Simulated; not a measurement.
ZrB₂ in space group P6/mmm (No. 191; Zr on 1a, B on 2d), PBE in a plane-wave PAW code, all energies at zero smearing, with the estimated change up to a 700 eV cutoff added, with one set of potentials and settings (totals compare only within such a set). Cell of 3 atoms (1 Zr, 2 B): -4498.725 eV.

| element | reference phase | E (eV/atom) |
|---|---|---|
| Zr | P6_3/mmc, 2 atoms in the cell | -4183.8362 |
| B | R-3m, 12 atoms in the cell | -155.9161 |

Formation energy per atom, worked out: (-4498.725 − 1×(-4183.8362) − 2×(-155.9161))/3 = -1.019 eV/atom (-98 kJ per mol of atoms), at 0 K, without zero-point energy or fitted corrections.

Measured, for comparison: ΔH_f (eV/atom) -1.11 [room temperature; 298 K; as given in Amanda Wang, Ryan Kingsbury, Matthew McDermott et al., Scientific Reports (2021), doi:10.1038/s41598-021-94550-5] against -1.02. The calculation is for a static lattice.

The PBE relaxation kept the symmetry of its start. The run is not spin-polarised. The references are the lowest solids computed at this level, not always the standard phases.

Potentials: the later of the program's two PAW sets.
